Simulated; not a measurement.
For 1T (CdI2-type) HfSe2, PBE (PAW) gives:

```
Quantity                      Value
-------------------  --------------
lattice parameter a         3.773 Å
lattice parameter c         7.023 Å
formation enthalpy   -1.341 eV/atom
```

Question: What does PBE0 (plane waves, PAW) give for the same quantities?

Answer: 
- lattice constant a: 3.770 Å (falls by 0.1 %)
- lattice parameter c: 6.830 Å (shrinks by 2.7 %)
- formation enthalpy: -1.543 eV/atom (moves by -0.202 eV/atom)

For comparison: lattice constant a 3.748 Å (measured, temperature not stated, not corrected to a static lattice; as tabulated in Björkman (2014), arXiv:1406.2436); lattice parameter c 6.153 Å (measured, temperature not stated, zero-point anharmonic expansion removed (computed with revB86b-DF2); no thermal correction; as tabulated in Björkman (2014), arXiv:1406.2436).

Changes are worked out from the printed values.

Unless a cell is named, each level is at its own relaxed cell (PBE 28.86, PBE0 28.02 Å³/atom). The minimum along c is shallow: fits to the pressures put it at 28.95 (PBE) and 28.37 Å³/atom (PBE0), so part of the fall in c may come from incomplete relaxation.

Levels without +SOC leave out spin–orbit coupling, which shifts energies and cells of such heavy elements.

Caveats: an element that serves as reference has a cell well above its measured volume (PBE, and more so PBE0: selenium at 29.84 and 33.24 Å³/atom); for a layered or molecular solid the relaxed cell lies over 5 % above the published volume, where the minimum can be shallow (PBE, PBE0); the cell comes from a level without a dispersion term, which matters for the spacing of layers, chains or molecules (PBE, PBE0). The program's density-functional and Hartree–Fock values are scalar-relativistic unless marked +SOC, with PAW data made under PBE.

The program is a first-principles code.
